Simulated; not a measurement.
According to LDA in a plane-wave PAW code, SrTe in the rock salt structure (Fm-3m) relaxes to a = 6.526 Å. Sr has 6 nearest neighbours from 3.26 Å (octahedral); Te has 6 nearest neighbours from 3.26 Å (octahedral). Against the elements it lies at -1.78 eV/atom, with no fitted shifts.

The Kohn–Sham gap is 1.44 eV (indirect). The valence maximum lies at Γ and the conduction minimum at X (3 equivalent valleys). The electron mass is 0.23, 0.23, 1.3 mₑ (principal values).

An equation-of-state fit gives a bulk modulus of 39.3 GPa.

Measured, for comparison: a (Å) 6.659 [temperature not stated; as given in S. C. Rakesh Roshan, N. Yedukondalu, Rajmohan Muthaiah et al., ACS Applied Energy Materials (2021), arXiv:2110.13857] against 6.526; B₀ (GPa) 39.5 [temperature not stated; as given in S. C. Rakesh Roshan, N. Yedukondalu, Rajmohan Muthaiah et al., ACS Applied Energy Materials (2021), arXiv:2110.13857] against 39.3. The calculation is for a static lattice.

The LDA relaxation kept the symmetry of its start. The references are the lowest solids computed at this level, not always the standard phases. Scalar-relativistic: spin–orbit coupling is off unless named, which matters more the heavier the elements.

Potentials: the later of the program's two PAW sets.
